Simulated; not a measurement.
Consider the following.

CoP$_{3}$:
Space group Im-3 (No. 204); a = 7.690 Å, b = 7.690 Å, c = 7.690 Å, α = 90.00°, β = 90.00°, γ = 90.00°

| atom | site | symmetry | x | y | z |
|---|---|---|---|---|---|
| Co | 8c | .-3. | 0.2500 | 0.2500 | 0.2500 |
| P | 24g | m.. | 0.0000 | 0.3478 | 0.1455 |
(The calculation used a cell of 16 atoms; values per cell refer to that cell.)

This is the r²SCAN-relaxed structure.

**Question.** All from DFT-r²SCAN with PAW potentials, unless another level is named. Predict the Debye temperature from the elastic constants.

**Answer.** 735 K.

**Question.** Predict the elastic constants (relaxed ions, GPa).

**Answer.** C11 = 342, C12 = 64.7, C44 = 126.

The first step of the workflow began from a Materials Project structure, measured or hypothetical; the Crystallography Open Database files this formula in space group No. 204, but the cells were not matched. Its standing as an ambient phase is unchecked. The r²SCAN relaxation kept the symmetry of its start; its stability against distortions is not shown here. No spin polarisation was allowed. The measured gap is 0.43 eV (temperature not stated; as given in Sangtae Kim, Miso Lee, Changho Hong et al., Scientific Data (2020), doi:10.1038/s41597-020-00723-8), which this level misses. As this level gives no gap, shear constants depend on the k-mesh and smearing (Fermi–Dirac, 0.1 eV here).

Potentials: the later of the program's two PAW sets.
